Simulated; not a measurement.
# B2PH (quintet): correlated methods under varied settings, part 2 of 2

Gaussian basis; the settings change from run to run. Earlier steps stand in the parts before.

### Step 5. BCCD on ROHF/cc-pVDZ

File in.yaml:

```yaml
crystal:
  periodic: [false, false, false]
  atoms:
    - {symbol: B, position_ang: [0.000000, 0.000000, 0.922225]}
    - {symbol: B, position_ang: [0.000000, 0.000000, -0.629175]}
    - {symbol: P, position_ang: [0.000000, 0.000000, -2.392075]}
    - {symbol: H, position_ang: [0.000000, 0.000000, 2.099025]}
basis:
  gaussian: {orbitals: cc-pVDZ}
magnetization: {spin_polarized: false, initial_magnetization: 4}
correlation: {method: bccd, electrons: valence}
scf: {lower_state_search: off}
```

The run is started by

```console
dft run in.yaml --threads 1 --pin off --events-out ev --progress --plain --max-ram 2393MiB
```

Log:

```text
Functional definition: HF
  name "HF"
  cite "Fock, Z. Phys. 61, 126 (1930) doi:10.1007/BF01340294"
  parent pbe
  exchange = exact_x
  correlation = 0
these checks for a lower state are left out or cut short: stability, starts, cluster_reference, orbital_swaps, neighbouring_geometries, increment
500 factors; integrals over basis functions are off by at most 1.3e-3 eV
mean field evaluation 1: about -10625.6330 eV, gradient 1.4e1 eV
mean field evaluation 2: about -10625.7458 eV, gradient 1.4e1 eV
mean field evaluation 4: about -10627.0355 eV, gradient 1.9e0 eV
mean field evaluation 8: about -10627.0609 eV, gradient 3.6e-4 eV
mean field -10627.06087274 eV, -390.5372837927 hartree, gradient 1.8e-6 eV, S^2 6.000000; 0 other end points of the search recorded, 0 dependent functions left out
7 core orbitals not correlated: weight in the atoms' cores, before any rotation towards them, 1.000 or more for the frozen orbitals, at most 0.000 for the correlated occupied ones
reference -10627.06087274 eV, -390.5372837927 hartree; 8, 4 occupied and 36, 40 virtual orbitals, 500 factors
second order -5.30783835 eV of doubles, -0.12335467 eV of singles
cycle   1  -6.26313462 eV  change   -8.3e-1 eV  update   6.7e-2
cycle   2  -6.50478039 eV  change   -2.4e-1 eV  update   2.3e-2
cycle   3  -6.51581709 eV  change   -1.1e-2 eV  update   6.3e-3
cycle   4  -6.51446770 eV  change    1.3e-3 eV  update   2.1e-3
cycle   5  -6.51401638 eV  change    4.5e-4 eV  update   7.8e-4
cycle   6  -6.51389622 eV  change    1.2e-4 eV  update   2.2e-4
cycle   7  -6.51392655 eV  change   -3.0e-5 eV  update   8.2e-5
cycle   8  -6.51394617 eV  change   -2.0e-5 eV  update   2.6e-5
cycle   9  -6.51393916 eV  change    7.0e-6 eV  update   7.8e-6
Total energy: -10633.57481190 eV, -390.7766666415 hartree
Checks for a lower state left out: stability, starts, cluster_reference, orbital_swaps, neighbouring_geometries, increment
```

It took 0.87 s on 1 thread of INTEL XEON PLATINUM 8581C at 2.30GHz, shared host.

From the report: correlation -6.5139 eV; largest double amplitude 0.08.

### Step 6. MP2 on UHF/cc-pVDZ

Edit in.yaml of step 5 so:

```diff
@@ -9,4 +9,4 @@
   gaussian: {orbitals: cc-pVDZ}
-magnetization: {spin_polarized: false, initial_magnetization: 4}
-correlation: {method: bccd, electrons: valence}
-scf: {lower_state_search: off}
+magnetization: {spin_polarized: true, initial_magnetization: 4}
+correlation: {method: mp2, electrons: valence}
+accuracy: high
```

The command is unchanged.

Log:

```text
Functional definition: HF
  name "HF"
  cite "Fock, Z. Phys. 61, 126 (1930) doi:10.1007/BF01340294"
  parent pbe
  exchange = exact_x
  correlation = 0
1002 factors; integrals over basis functions are off by at most 3.4e-9 eV
mean field evaluation 1: about -10625.8270 eV, gradient 1.1e1 eV
mean field evaluation 2: about -10625.9238 eV, gradient 1.1e1 eV
mean field evaluation 4: about -10627.2705 eV, gradient 1.3e0 eV
mean field evaluation 8: about -10627.2962 eV, gradient 6.8e-4 eV
mean field evaluation 16: about -10627.2962 eV, gradient 4.3e-8 eV
mean field -10627.29623475 eV, -390.5459331868 hartree, gradient 4.3e-8 eV, S^2 6.032831; 0 other end points of the search recorded, 0 dependent functions left out
7 core orbitals not correlated: weight in the atoms' cores, before any rotation towards them, 1.000 or more for the frozen orbitals, at most 0.000 for the correlated occupied ones
reference -10627.29623475 eV, -390.5459331868 hartree; 8, 4 occupied and 36, 40 virtual orbitals, 1002 factors
second order -5.15392100 eV of doubles, -0.00000000 eV of singles
Total energy: -10632.45015574 eV, -390.7353362900 hartree
```

It took 0.66 s on 1 thread of INTEL XEON PLATINUM 8581C at 2.30GHz, shared host.

From the report: ⟨S²⟩ of the determinant 6.033 (pure quintet: 6.00).

### Step 7. MP2 on UHF/6-31G

Edit in.yaml of step 6 so:

```diff
@@ -8,5 +8,5 @@
 basis:
-  gaussian: {orbitals: cc-pVDZ}
+  gaussian: {orbitals: 6-31G}
 magnetization: {spin_polarized: true, initial_magnetization: 4}
-correlation: {method: mp2, electrons: valence}
+correlation: {method: mp2, electrons: outside_noble_gas}
 accuracy: high
```

Launched as before.

Log:

```text
Functional definition: HF
  name "HF"
  cite "Fock, Z. Phys. 61, 126 (1930) doi:10.1007/BF01340294"
  parent pbe
  exchange = exact_x
  correlation = 0
712 factors; integrals over basis functions are off by at most 3.5e-9 eV
mean field evaluation 1: about -10624.4664 eV, gradient 9.8e0 eV
mean field evaluation 2: about -10624.4768 eV, gradient 9.8e0 eV
mean field evaluation 4: about -10625.5744 eV, gradient 1.0e0 eV
mean field evaluation 8: about -10625.5889 eV, gradient 3.8e-2 eV
mean field -10625.58889025 eV, -390.4831894340 hartree, gradient 1.7e-8 eV, S^2 6.022350; 0 other end points of the search recorded, 0 dependent functions left out
7 core orbitals not correlated: weight in the atoms' cores, before any rotation towards them, 1.000 or more for the frozen orbitals, at most 0.000 for the correlated occupied ones
reference -10625.58889025 eV, -390.4831894340 hartree; 8, 4 occupied and 18, 22 virtual orbitals, 712 factors
second order -2.61974458 eV of doubles, -0.00000000 eV of singles
Total energy: -10628.20863483 eV, -390.5794632715 hartree
```

It took 0.36 s on 1 thread of INTEL XEON PLATINUM 8581C at 2.30GHz, shared host.

From the report: ⟨S²⟩ of the determinant 6.022 (pure quintet: 6.00).

### Step 8. CASSCF(4,6)/STO-3G

Edit in.yaml of step 7 so:

```diff
@@ -8,5 +8,4 @@
 basis:
-  gaussian: {orbitals: 6-31G}
-magnetization: {spin_polarized: true, initial_magnetization: 4}
-correlation: {method: mp2, electrons: outside_noble_gas}
-accuracy: high
+  gaussian: {orbitals: STO-3G}
+magnetization: {spin_polarized: false, initial_magnetization: 4}
+correlation: {active_space: {window: {electrons: 4, orbitals: 6}}}
```

Launched as before.

Log:

```text
Functional definition: HF
  name "HF"
  cite "Fock, Z. Phys. 61, 126 (1930) doi:10.1007/BF01340294"
  parent pbe
  exchange = exact_x
  correlation = 0
234 factors; integrals over basis functions are off by at most 2.1e-4 eV
mean field evaluation 1: about -10503.6047 eV, gradient 1.3e1 eV
mean field evaluation 2: about -10503.6186 eV, gradient 1.3e1 eV
mean field evaluation 4: about -10504.5446 eV, gradient 2.1e0 eV
mean field evaluation 8: about -10504.5646 eV, gradient 1.1e-4 eV
mean field evaluation 16: about -10502.9082 eV, gradient 5.9e0 eV
mean field -10504.56455925 eV, -386.0356273028 hartree, gradient 1.7e-6 eV, S^2 6.000000; 2 other end points of the search recorded, 0 dependent functions left out
reference -10504.56455925 eV, -386.0356273028 hartree; 15, 11 occupied and 5, 9 virtual orbitals, 234 factors
state -10505.09801582 eV, -386.0552314702 hartree
Total energy: -10505.09801582 eV, -386.0552314702 hartree
```

It took 0.15 s on 1 thread of INTEL XEON PLATINUM 8581C at 2.30GHz, shared host.

From the report: 15 determinants; active occupations 1.00, 1.00, 0.97, 0.97, 0.04, 0.04.

### Step 9. HF (UHF)/6-31G*

Edit in.yaml of step 8 so:

```diff
@@ -8,4 +8,6 @@
 basis:
-  gaussian: {orbitals: STO-3G}
-magnetization: {spin_polarized: false, initial_magnetization: 4}
-correlation: {active_space: {window: {electrons: 4, orbitals: 6}}}
+  gaussian: {orbitals: "6-31G*"}
+magnetization: {spin_polarized: true, initial_magnetization: 4}
+hamiltonian: {xc: hf}
+scf: {lower_state_search: full}
+output: {orbitals: {seedname: orbitals}}
```

Same command.

Log:

```text
Functional definition: HF
  name "HF"
  cite "Fock, Z. Phys. 61, 126 (1930) doi:10.1007/BF01340294"
  parent pbe
  exchange = exact_x
  correlation = 0
481 factors; integrals over basis functions are off by at most 9.0e-4 eV
mean field evaluation 1: about -10625.3273 eV, gradient 1.1e1 eV
mean field evaluation 2: about -10625.3853 eV, gradient 1.1e1 eV
mean field evaluation 4: about -10626.6367 eV, gradient 1.2e0 eV
mean field evaluation 8: about -10626.6583 eV, gradient 6.0e-4 eV
mean field evaluation 16: about -10536.5323 eV, gradient 1.4e2 eV
mean field evaluation 32: about -10535.8032 eV, gradient 1.4e2 eV
mean field evaluation 64: about -10625.4331 eV, gradient 3.1e0 eV
mean field evaluation 96: about -10626.6583 eV, gradient 6.3e-5 eV
mean field -10626.65829996 eV, -390.5224895159 hartree, gradient 3.3e-5 eV, S^2 6.035437; 5 other end points of the search recorded, 0 dependent functions left out
reference -10626.65829996 eV, -390.5224895159 hartree; 15, 11 occupied and 36, 40 virtual orbitals, 481 factors
Total energy: -10626.65829996 eV, -390.5224895159 hartree
```

Wall time 0.66 s (1 thread of INTEL XEON PLATINUM 8581C at 2.30GHz, shared host).

From the report: ⟨S²⟩ of the determinant 6.035 (pure quintet: 6.00).

### Step 10. MP2 on UHF/cc-pVDZ

Edit in.yaml of step 9 so:

```diff
@@ -8,6 +8,6 @@
 basis:
-  gaussian: {orbitals: "6-31G*"}
+  gaussian: {orbitals: cc-pVDZ}
 magnetization: {spin_polarized: true, initial_magnetization: 4}
-hamiltonian: {xc: hf}
-scf: {lower_state_search: full}
-output: {orbitals: {seedname: orbitals}}
+correlation: {method: mp2, electrons: all}
+accuracy: high
+output: {forces: true}
```

The command is unchanged.

Log:

```text
Functional definition: HF
  name "HF"
  cite "Fock, Z. Phys. 61, 126 (1930) doi:10.1007/BF01340294"
  parent pbe
  exchange = exact_x
  correlation = 0
1002 factors; integrals over basis functions are off by at most 3.4e-9 eV
mean field evaluation 1: about -10625.8270 eV, gradient 1.1e1 eV
mean field evaluation 2: about -10625.9238 eV, gradient 1.1e1 eV
mean field evaluation 4: about -10627.2705 eV, gradient 1.3e0 eV
mean field evaluation 8: about -10627.2962 eV, gradient 6.8e-4 eV
mean field evaluation 16: about -10627.2962 eV, gradient 4.3e-8 eV
mean field -10627.29623475 eV, -390.5459331868 hartree, gradient 4.3e-8 eV, S^2 6.032831; 0 other end points of the search recorded, 0 dependent functions left out
reference -10627.29623475 eV, -390.5459331868 hartree; 15, 11 occupied and 36, 40 virtual orbitals, 1002 factors
second order -5.43970755 eV of doubles, -0.00000000 eV of singles
the calculation of the forces begins
Total energy: -10632.73594230 eV, -390.7458387521 hartree
Atom 0 at     0.000000     0.000000     0.922225 Å, force    -0.000000    -0.000000    -0.701584 eV/Å
Atom 1 at     0.000000     0.000000    -0.629175 Å, force    -0.000000    -0.000000     5.313980 eV/Å
Atom 2 at     0.000000     0.000000    -2.392075 Å, force     0.000000     0.000000    -4.895713 eV/Å
Atom 3 at     0.000000     0.000000     2.099025 Å, force     0.000000     0.000000     0.283316 eV/Å
Dipole moment:     0.000000     0.000000    -0.092006 e Å
```

Run time: 1.8 s. Hardware: 1 thread of INTEL XEON PLATINUM 8581C at 2.30GHz, shared host.

From the report: ⟨S²⟩ of the determinant 6.033 (pure quintet: 6.00).

### Step 11. All runs side by side

Where basis and cores are those of an earlier UCCSDT(Q)/cc-pVDZ run (-10633.8353 eV), and the records show the same count of frozen orbitals and kind of state, the miss against it is given; a blank cell means that this couldn't be shown.

```tsv
level	correlated	functions	energy (eV)	from UCCSDT(Q) (meV)	time
CCSD on ROHF/6-31G*	outside noble gas	51	-10632.5984		2.7 s
CCSD/cc-pVDZ (on B3LYP orbitals)	outside noble gas	51	-10633.4875	347.8	3.6 s
CCSD on ROHF/6-31G	valence	33	-10628.9421		0.96 s
BCCD on ROHF/cc-pVDZ	valence	51	-10633.5748	260.5	0.87 s
MP2 on UHF/cc-pVDZ	valence	51	-10632.4502	1385.1	0.66 s
MP2 on UHF/6-31G	outside noble gas	33	-10628.2086		0.36 s
CASSCF(4,6)/STO-3G		20	-10505.0980		0.15 s
HF (UHF)/6-31G*		51	-10626.6583		0.66 s
MP2 on UHF/cc-pVDZ	all	51	-10632.7359		1.8 s
```

### Step 12. What came out

What follows sums up all 2 parts.

```
quantity                                    value
    runs                                        9
quickest               CASSCF(4,6)/STO-3G, 0.15 s
 slowest  CCSD/cc-pVDZ (on B3LYP orbitals), 3.6 s
```

What this shows: Total energies in different bases, with other cores or another treatment of relativity can't be set against each other. CCSD/cc-pVDZ (on B3LYP orbitals) took 24 times as long as CASSCF(4,6)/STO-3G; the jobs differ in more than the method. Among the correlated runs with a miss given, it spans +260 to +1385 meV. Cores frozen from Kohn-Sham orbitals shift the total energy.

Hardware for the timed runs behind this: one thread of Intel Xeon Platinum 8581C. The machines were shared with other jobs. The program was a development build.
